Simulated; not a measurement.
# C7H8O: one molecule under many settings, part 2 of 2

Gaussian basis; the settings change from run to run. The steps go on from the part before.

## Step 7: r2SCAN50/def2-TZVP

Set apart from the defaults: charge +1, multiplicity 2, density fitting with cc-pVTZ-jkfit, D3(BJ) dispersion, high accuracy.

Input file in.yaml:

```yaml
crystal:
  periodic: [false, false, false]
  atoms:
    - {symbol: O, position_ang: [2.348681, -1.512517, 0.681373]}
    - {symbol: C, position_ang: [1.163623, -1.080478, 1.312145]}
    - {symbol: C, position_ang: [0.266267, -0.264327, 0.422043]}
    - {symbol: C, position_ang: [0.806804, 0.626628, -0.500349]}
    - {symbol: C, position_ang: [-0.020644, 1.393544, -1.304958]}
    - {symbol: C, position_ang: [-1.399784, 1.285020, -1.193576]}
    - {symbol: C, position_ang: [-1.946189, 0.399548, -0.277271]}
    - {symbol: C, position_ang: [-1.115812, -0.372851, 0.521228]}
    - {symbol: H, position_ang: [2.102724, -1.997495, -0.111462]}
    - {symbol: H, position_ang: [0.596434, -1.927439, 1.721450]}
    - {symbol: H, position_ang: [1.493020, -0.476880, 2.163583]}
    - {symbol: H, position_ang: [1.884698, 0.707279, -0.585611]}
    - {symbol: H, position_ang: [0.412520, 2.083028, -2.020933]}
    - {symbol: H, position_ang: [-2.046331, 1.885506, -1.823127]}
    - {symbol: H, position_ang: [-3.022464, 0.302783, -0.189693]}
    - {symbol: H, position_ang: [-1.546646, -1.074147, 1.229359]}
basis:
  gaussian: {orbitals: def2-TZVP, fitting: {mean_field: cc-pVTZ-jkfit}}
total_charge: 1
magnetization: {spin_polarized: true, initial_magnetization: 1}
hamiltonian: {xc: {name: r2SCAN50}, dispersion: d3bj}
accuracy: high
output: {forces: true}
```

Run with:

```console
$ dft run in.yaml --threads 2 --pin off --events-out ev --progress --plain --max-ram 32768MiB --backend cuda --devices 0, --max-vram 18GiB
```

Standard output, cut to the lines that bear on the results:

```text
Warning: the engine holds no damping parameters fitted to this dispersion correction and functional, so the run takes those fitted to r2scan50 beside the three-body term, which d3bj leaves out (hamiltonian.dispersion, under Limitations)
Functional definition: r2SCAN50
  name "r2SCAN50"
  cite "Bursch, Neugebauer, Ehlert & Grimme, J. Chem. Phys. 156, 134105 (2022) doi:10.1063/5.0086040"
  cite "Furness, Kaplan, Ning, Perdew & Sun, J. Phys. Chem. Lett. 11, 8208 (2020) doi:10.1021/acs.jpclett.0c02405"
  cite "Furness, Kaplan, Ning, Perdew & Sun, J. Phys. Chem. Lett. 11, 9248 (2020) doi:10.1021/acs.jpclett.0c03077"
  parent r2scan
[...]
872 factors; integrals over basis functions are off by at most 6.6e-1 eV
[...]
mean field -9423.35451739 eV, -346.3018911351 hartree, gradient 1.6e-8 eV, S^2 0.793946; 4 other end points of the search recorded, 0 dependent functions left out
[...]
reference -9423.35451914 eV, -346.3018911993 hartree; 29, 28 occupied and 267, 268 virtual orbitals, 872 factors
[...]
Atom 5 at    -1.399784     1.285020    -1.193576 Å, force     0.475562     0.837482    -0.892113 eV/Å
Atom 6 at    -1.946189     0.399548    -0.277271 Å, force    -0.016553    -1.895649     1.948659 eV/Å
Atom 7 at    -1.115812    -0.372851     0.521228 Å, force    -1.836050     0.339550    -0.281401 eV/Å
Atom 8 at     2.102724    -1.997495    -0.111462 Å, force     0.355738     0.051449     0.481596 eV/Å
Atom 9 at     0.596434    -1.927439     1.721450 Å, force     0.152416     0.300876    -0.123732 eV/Å
Atom 10 at     1.493020    -0.476880     2.163583 Å, force    -0.269511     0.040497    -0.142282 eV/Å
Atom 11 at     1.884698     0.707279    -0.585611 Å, force    -0.307319    -0.006954     0.043529 eV/Å
Atom 12 at     0.412520     2.083028    -2.020933 Å, force    -0.143739    -0.238904     0.275122 eV/Å
Atom 13 at    -2.046331     1.885506    -1.823127 Å, force     0.189249    -0.160985     0.176743 eV/Å
Atom 14 at    -3.022464     0.302783    -0.189693 Å, force     0.346326     0.019145    -0.006187 eV/Å
Atom 15 at    -1.546646    -1.074147     1.229359 Å, force     0.133836     0.274609    -0.266501 eV/Å
Dipole moment:    -0.704720     0.253000    -0.318117 e Å
```

Wall time 30 s (1 × H100 (card shared with other runs) with 2 threads of AMD EPYC 7R13, shared host); peak host memory 1.1 GiB.

Largest force 2.719 eV/Å, ⟨S²⟩ 0.794.

## Step 8: SPW92/STO-3G

Options: high accuracy.

in.yaml, as its differences from that of step 7:

```diff
@@ -20,6 +20,4 @@
 basis:
-  gaussian: {orbitals: def2-TZVP, fitting: {mean_field: cc-pVTZ-jkfit}}
-total_charge: 1
-magnetization: {spin_polarized: true, initial_magnetization: 1}
-hamiltonian: {xc: {name: r2SCAN50}, dispersion: d3bj}
+  gaussian: {orbitals: STO-3G}
+hamiltonian: {xc: {name: SPW92}}
 accuracy: high
```

Run with:

```console
$ dft run in.yaml --threads 2 --pin off --events-out ev --progress --plain --max-ram 32768MiB --backend cpu
```

Standard output:

```text
Functional definition: SPW92
  name "SPW92"
  cite "Dirac, Proc. Camb. Phil. Soc. 26, 376 (1930) doi:10.1017/S0305004100016108"
  cite "Slater, Phys. Rev. 81, 385 (1951) doi:10.1103/PhysRev.81.385"
  cite "Perdew & Wang, Phys. Rev. B 45, 13244 (1992) doi:10.1103/PhysRevB.45.13244"
  exchange = slater_x
  correlation = pw_c
1100 factors; integrals over basis functions are off by at most 2.4e-9 eV
mean field evaluation 1: about -9233.4914 eV, gradient 1.3e1 eV
mean field evaluation 2: about -9233.0486 eV, gradient 1.8e1 eV
mean field evaluation 4: about -9233.9512 eV, gradient 1.8e0 eV
mean field evaluation 8: about -9233.7208 eV, gradient 1.2e-1 eV
mean field evaluation 16: about -9233.7209 eV, gradient 2.9e-5 eV
mean field -9233.72086880 eV, -339.3329830876 hartree, gradient 2.6e-8 eV, S^2 0.000000; 0 other end points of the search recorded, 0 dependent functions left out
the calculation of the forces begins
reference -9233.72087178 eV, -339.3329831972 hartree; 29, 29 occupied and 19, 19 virtual orbitals, 1100 factors
Total energy: -9233.72087178 eV, -339.3329831972 hartree
Atom 0 at     2.348681    -1.512517     0.681373 Å, force     3.195034     1.782332     2.714908 eV/Å
Atom 1 at     1.163623    -1.080478     1.312145 Å, force    -0.018757    -0.639758    -0.237467 eV/Å
Atom 2 at     0.266267    -0.264327     0.422043 Å, force    -0.356435     0.235069     0.055181 eV/Å
Atom 3 at     0.806804     0.626628    -0.500349 Å, force     0.209937     0.019532    -0.057853 eV/Å
Atom 4 at    -0.020644     1.393544    -1.304958 Å, force     0.136341     0.174567    -0.194463 eV/Å
Atom 5 at    -1.399784     1.285020    -1.193576 Å, force    -0.145603     0.154825    -0.159907 eV/Å
Atom 6 at    -1.946189     0.399548    -0.277271 Å, force    -0.260959    -0.079627     0.027980 eV/Å
Atom 7 at    -1.115812    -0.372851     0.521228 Å, force    -0.260780    -0.173513     0.128423 eV/Å
Atom 8 at     2.102724    -1.997495    -0.111462 Å, force    -1.662037    -1.816350    -2.976525 eV/Å
Atom 9 at     0.596434    -1.927439     1.721450 Å, force    -0.747519    -0.497975     0.402586 eV/Å
Atom 10 at     1.493020    -0.476880     2.163583 Å, force     0.208548     0.481528     0.636721 eV/Å
Atom 11 at     1.884698     0.707279    -0.585611 Å, force     0.725233    -0.000497     0.001244 eV/Å
Atom 12 at     0.412520     2.083028    -2.020933 Å, force     0.264209     0.428954    -0.446021 eV/Å
Atom 13 at    -2.046331     1.885506    -1.823127 Å, force    -0.395975     0.376771    -0.386861 eV/Å
Atom 14 at    -3.022464     0.302783    -0.189693 Å, force    -0.670352    -0.051526     0.055159 eV/Å
Atom 15 at    -1.546646    -1.074147     1.229359 Å, force    -0.220884    -0.394333     0.436897 eV/Å
Dipole moment:    -0.191583    -0.095907    -0.111068 e Å
```

Run time: 2.8 s. Hardware: 2 threads of AMD EPYC 7R13, shared host.

Largest force 4.556 eV/Å, dipole 1.16 D.

## Step 9: MP2/cc-pVTZ-DK

in.yaml, as its differences from that of step 8:

```diff
@@ -20,5 +20,5 @@
 basis:
-  gaussian: {orbitals: STO-3G}
-hamiltonian: {xc: {name: SPW92}}
-accuracy: high
+  gaussian: {orbitals: cc-pVTZ-DK}
+hamiltonian: {xc: {name: HF}}
+correlation: {method: mp2}
 output: {forces: true}
```

Run with:

```console
$ dft run in.yaml --threads 2 --pin off --events-out ev --progress --plain --max-ram 32768MiB --backend cuda --devices 0, --max-vram 18GiB
```

Standard output, cut to the lines that bear on the results:

```text
Functional definition: HF
  name "HF"
  cite "Fock, Z. Phys. 61, 126 (1930) doi:10.1007/BF01340294"
  parent pbe
[...]
2035 factors; integrals over basis functions are off by at most 9.9e-4 eV
[...]
mean field -9384.25556595 eV, -344.8650311717 hartree, gradient 1.8e-6 eV, S^2 0.000000; 0 other end points of the search recorded, 0 dependent functions left out; unrestricted orbitals would lower it
[...]
8 core orbitals not correlated: weight in the atoms' cores, before any rotation towards them, 1.000 or more for the frozen orbitals, at most 0.000 for the correlated occupied ones
reference -9384.25556595 eV, -344.8650311717 hartree; 21, 21 occupied and 323, 323 virtual orbitals, 2035 factors
second order -36.99254985 eV of doubles, -0.00000000 eV of singles
[...]
Total energy: -9421.24811579 eV, -346.2244823041 hartree
Relativity: scalar
[...]
Atom 6 at    -1.946189     0.399548    -0.277271 Å, force    -0.415173    -0.041701     0.044701 eV/Å
Atom 7 at    -1.115812    -0.372851     0.521228 Å, force    -0.131130    -0.248065     0.253547 eV/Å
Atom 8 at     2.102724    -1.997495    -0.111462 Å, force    -0.080450    -0.010452    -0.013143 eV/Å
Atom 9 at     0.596434    -1.927439     1.721450 Å, force     0.040154     0.110360    -0.058270 eV/Å
Atom 10 at     1.493020    -0.476880     2.163583 Å, force    -0.023134    -0.071115    -0.119678 eV/Å
Atom 11 at     1.884698     0.707279    -0.585611 Å, force    -0.088326    -0.010577     0.010564 eV/Å
Atom 12 at     0.412520     2.083028    -2.020933 Å, force    -0.037593    -0.059950     0.061494 eV/Å
Atom 13 at    -2.046331     1.885506    -1.823127 Å, force     0.056454    -0.053188     0.055309 eV/Å
Atom 14 at    -3.022464     0.302783    -0.189693 Å, force     0.091973     0.008943    -0.009144 eV/Å
Atom 15 at    -1.546646    -1.074147     1.229359 Å, force     0.037553     0.054382    -0.056514 eV/Å
Dipole moment:    -0.271165    -0.047877    -0.116361 e Å
```

Wall time 12 s (1 × H100 (card shared with other runs) with 2 threads of AMD EPYC 7R13, shared host); peak host memory 1.2 GiB.

Largest force 0.420 eV/Å, dipole 1.44 D.

## Step 10: wB97/6-31G

Options: coordinates scaled by 1.25, a grid of angular degree 47.

Input file in.yaml:

```yaml
crystal:
  periodic: [false, false, false]
  atoms:
    - {symbol: O, position_ang: [2.935851, -1.890646, 0.851716]}
    - {symbol: C, position_ang: [1.454529, -1.350598, 1.640181]}
    - {symbol: C, position_ang: [0.332834, -0.330408, 0.527554]}
    - {symbol: C, position_ang: [1.008506, 0.783285, -0.625437]}
    - {symbol: C, position_ang: [-0.025805, 1.741930, -1.631198]}
    - {symbol: C, position_ang: [-1.749730, 1.606275, -1.491970]}
    - {symbol: C, position_ang: [-2.432736, 0.499435, -0.346589]}
    - {symbol: C, position_ang: [-1.394765, -0.466064, 0.651535]}
    - {symbol: H, position_ang: [2.628405, -2.496868, -0.139327]}
    - {symbol: H, position_ang: [0.745543, -2.409299, 2.151813]}
    - {symbol: H, position_ang: [1.866274, -0.596101, 2.704479]}
    - {symbol: H, position_ang: [2.355872, 0.884099, -0.732014]}
    - {symbol: H, position_ang: [0.515650, 2.603784, -2.526167]}
    - {symbol: H, position_ang: [-2.557913, 2.356883, -2.278908]}
    - {symbol: H, position_ang: [-3.778080, 0.378478, -0.237117]}
    - {symbol: H, position_ang: [-1.933308, -1.342684, 1.536699]}
basis:
  gaussian: {orbitals: 6-31G, final_grid: {core_spheres: 20, valence_spheres: 16, degree: 47}}
hamiltonian: {xc: {name: wB97}}
output: {forces: true}
```

Run with:

```console
$ dft run in.yaml --threads 2 --pin off --events-out ev --progress --plain --max-ram 32768MiB --backend cpu
```

Standard output, cut to the lines that bear on the results:

```text
Functional definition: wB97
  name "wB97"
  cite "Chai & Head-Gordon, J. Chem. Phys. 128, 084106 (2008) doi:10.1063/1.2834918"
  cite "Becke, J. Chem. Phys. 107, 8554 (1997) doi:10.1063/1.475007"
[...]
  # The coefficients of nought are those of the uniform gas.
[...]
      + integral(e_c_pw_opposite_spin*poly(b97_u_opposite, 1, cos1, cos2, cos3, cos4))
1220 factors; integrals over basis functions are off by at most 2.5e-4 eV
505 factors; integrals over basis functions are off by at most 2.4e-5 eV
[...]
mean field -9412.15836186 eV, -345.8904400082 hartree, gradient 3.7e-5 eV, S^2 0.000000; 0 other end points of the search recorded, 0 dependent functions left out
[...]
reference -9412.15835241 eV, -345.8904396609 hartree; 29, 29 occupied and 59, 59 virtual orbitals, 1220 factors
Total energy: -9412.15835241 eV, -345.8904396609 hartree
[...]
Atom 6 at    -2.432736     0.499435    -0.346589 Å, force     2.856765     0.247357    -0.314713 eV/Å
Atom 7 at    -1.394765    -0.466064     0.651535 Å, force     1.080758     1.582607    -1.697966 eV/Å
Atom 8 at     2.628405    -2.496868    -0.139327 Å, force     0.827313     2.710044     4.366327 eV/Å
Atom 9 at     0.745543    -2.409299     2.151813 Å, force     2.466458     3.565837    -2.015464 eV/Å
Atom 10 at     1.866274    -0.596101     2.704479 Å, force    -1.198905    -2.609289    -3.998061 eV/Å
Atom 11 at     2.355872     0.884099    -0.732014 Å, force    -4.943811    -0.405130     0.414691 eV/Å
Atom 12 at     0.515650     2.603784    -2.526167 Å, force    -1.979077    -3.161617     3.284013 eV/Å
Atom 13 at    -2.557913     2.356883    -2.278908 Å, force     2.963210    -2.753811     2.888463 eV/Å
Atom 14 at    -3.778080     0.378478    -0.237117 Å, force     4.934895     0.436770    -0.388365 eV/Å
Atom 15 at    -1.933308    -1.342684     1.536699 Å, force     1.956781     3.202921    -3.221715 eV/Å
Dipole moment:    -0.421564    -0.017544    -0.119592 e Å
```

It took 4.1 s on 2 threads of AMD EPYC 7R13, shared host.

Largest force 5.311 eV/Å, dipole 2.11 D.

## Step 11: The runs in one table

| level | charge | multiplicity | geometry | functions | energy (eV) | time |
| --- | --- | --- | --- | --- | --- | --- |
| rPW86-PBE/def2-TZVPD | 0 | 1 | relaxed | 371 | -9460.593 | 15 s |
| SVWN5/def2-TZVPD | 0 | 1 | relaxed | 371 | -9357.274 | 3.9 s |
| B97M-V/def2-TZVP | 0 | 3 | relaxed | 296 | -9435.278 | 31 s |
| SPW92/def2-SVPD | 0 | 1 | relaxed | 227 | -9347.107 | 2.5 s |
| PBE/aug-cc-pVDZ | 0 | 1 | relaxed | 256 | -9425.921 | 7 s |
| r2SCAN50/def2-TZVP | 1 | 2 | relaxed | 296 | -9423.508 | 30 s |
| SPW92/STO-3G | 0 | 1 | relaxed | 48 | -9233.721 | 2.8 s |
| MP2/cc-pVTZ-DK | 0 | 1 | relaxed | 352 | -9421.248 | 12 s |
| wB97/6-31G | 0 | 1 | scaled | 88 | -9412.158 | 4.1 s |

## Step 12: Summary of results

The summary covers parts 1 to 2.

| quantity | value |
| --- | --- |
| runs | 9 |
| quickest | SPW92/def2-SVPD, 2.5 s |
| slowest | B97M-V/def2-TZVP, 31 s |
| spread of total energies, same state and geometry | 226.9 eV |
| dipole, same state and geometry | 1.16 to 1.49 D |

What this shows: B97M-V/def2-TZVP took 12 times as long as SPW92/def2-SVPD. The jobs differ in tasks and options as well as level. Total energies at one charge and spin differ by 227 eV between levels, so only differences within one level mean anything. At the PBE0-D4/def2-TZVP geometry and in the same state, runs without warnings or point charges leave forces up to 4.56 eV/Å (SPW92/STO-3G), against 5.3 eV/Å where the atoms were moved. At that geometry and state the dipole changes by 28 % between the lowest and highest value.
